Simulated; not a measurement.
Cubic perovskite KTaO3, treated with r²SCAN (plane waves, PAW).

Numerical settings: plane-wave cutoff 560 eV, 8×8×8 k mesh, Fermi–Dirac smearing 0.01 eV, scalar-relativistic PAW data made under PBE.

A third-order Birch–Murnaghan fit to the energies gives V0 = 12.706 Å³/atom, B0 = 209 GPa, B′ = 4.4.

```csv
V (Å³/atom),P (GPa)
11.943,…
12.198,…
12.452,4.42
12.706,0.00
12.960,…
13.214,-7.52
13.468,…
```

Q: Estimate the withheld pressures from this fit; the answers are the runs' own values.

A: 
- 11.943, P (GPa): 14.82
- 12.198, P (GPa): 9.34
- 12.960, P (GPa): -3.96
- 13.468, P (GPa): -10.71

The formula P = (3/2) B0 (x^(7/3) − x^(5/3)) [1 + (3/4)(B′ − 4)(x^(2/3) − 1)] with x = V0/V meets the computed pressures within 0.02 GPa when these rounded values are put in.

Measured, for comparison: bulk modulus 220 GPa (temperature not stated, no zero-point or thermal correction; as tabulated in Tinte et al. (1998), arXiv:cond-mat/9809379). Computed less measured: bulk modulus -5 %.

Note: the relaxation could not lower the start's symmetry, so the cell can be a saddle point above a distorted one.

Spin–orbit coupling is not included.

Computed values are for the static lattice.

The program is an electronic-structure code.
